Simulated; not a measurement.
## MoSe₂: computed property card

MoSe2:
```yaml
crystal:
  lattice:
    - [3.30732, 0.00000, 0.00000]
    - [-1.65366, 2.86422, 0.00000]
    - [0.00000, 0.00000, 13.16509]
  atoms:
    - { symbol: Mo, position: [0.66667, 0.33333, 0.75000] }
    - { symbol: Mo, position: [0.33333, 0.66667, 0.25000] }
    - { symbol: Se, position: [0.33333, 0.66667, 0.87570] }
    - { symbol: Se, position: [0.66667, 0.33333, 0.12430] }
    - { symbol: Se, position: [0.66667, 0.33333, 0.37570] }
    - { symbol: Se, position: [0.33333, 0.66667, 0.62430] }
```

Space group P6_3/mmc (No. 194); conventional cell a = 3.307 Å, b = 3.307 Å, c = 13.165 Å, α = 90.00°, β = 90.00°, γ = 120.00°.

Method: plane-wave PAW r²SCAN+D4. Structure relaxed to zero pressure with the same functional. Other levels are named where they apply.

**Cell and energy**

```yaml
volume_per_atom: 20.79 Å³
density: 6.76 g/cm³
Formation energy from the elements (no fitted shifts): -0.76 eV/atom
```

**Electronic structure**

```yaml
band_gap: 1.03 eV (indirect)
valence_band_maximum: at Γ
conduction_band_minimum: on the K–Γ line, 45 % of the way from K (6 equivalent valleys)
smallest_direct_gap_on_the_standard_path: 1.49 eV
electron_effective_mass: 0.51, 0.55, 0.80 mₑ (principal values)
Electron effective mass with spin–orbit coupling: 0.51, 0.56, 0.80 mₑ (principal values)
hole_effective_mass: 0.86, 0.86, 1.1 mₑ (principal values)
Hole effective mass with spin–orbit coupling: 0.85, 0.85, 1.1 mₑ (principal values)
HSE06 gap on the r²SCAN+D4 cell: 1.42 eV
Gap with spin–orbit coupling: 1.02 eV
```

**Mechanics**

```yaml
Bulk modulus (Birch–Murnaghan fit): 32.5 GPa
Pressure derivative B′: 13.1
Elastic constants (relaxed ions, GPa): C11 = 182, C12 = 45.1, C13 = 9.7, C33 = 42.2, C44 = 13.8
mechanical_stability: stable (all eigenvalues of C positive)
hill_bulk_and_shear_moduli: 47.0 and 32.8 GPa
Young's modulus: 79.9 GPa
Poisson's ratio: 0.22
debye_temperature_from_the_elastic_constants: 264 K
```

**Dielectric response**

```yaml
Electronic dielectric constant ε∞ (DFPT): 15.9 (xx = yy), 6.54 (zz)
Static dielectric constant ε0 (ions relaxed, cell fixed): 16.3 (xx = yy), 6.60 (zz)
Born charges (a third of the trace): Mo -1.33, Se +0.67 e
```

**Phonons**

```yaml
Highest zone-centre frequency (without LO–TO term): 44.0 meV
zone_centre_stability: no imaginary mode at Γ
```

**Charges**

```yaml
bader_charges: Mo +1.06, Se -0.53 e
```

Measured values beside these (the calculation is for a static lattice, so differences also hold thermal and zero-point effects unless the basis says static lattice):

```tsv
quantity	measured	r²SCAN+D4	basis and source
gap (eV)	1.09	1.03 (1.02 with spin–orbit coupling); HSE06 1.42	bulk 2H; room temperature; as given in Carlos M. O. Bastos, Rafael Besse, Juarez L. F. Da Silva et al., Physical Review Materials (2019), arXiv:1903.08112
a (Å)	3.289	3.307	room temperature; 300 K; as given in arXiv:1605.07067
c (Å)	12.927	13.165	room temperature; 300 K; as given in arXiv:1605.07067
```

The cell was relaxed with r²SCAN+D4 under the symmetry of its start. No spin polarisation was allowed. The references are the lowest solids computed at this level, not always the standard phases. Spin–orbit coupling is left out wherever it is not named.

Potentials: the earlier of the program's two PAW sets. The files were generated under PBE; for other functionals the program regenerates the frozen cores, and for LDA and PBEsol the local potential too.
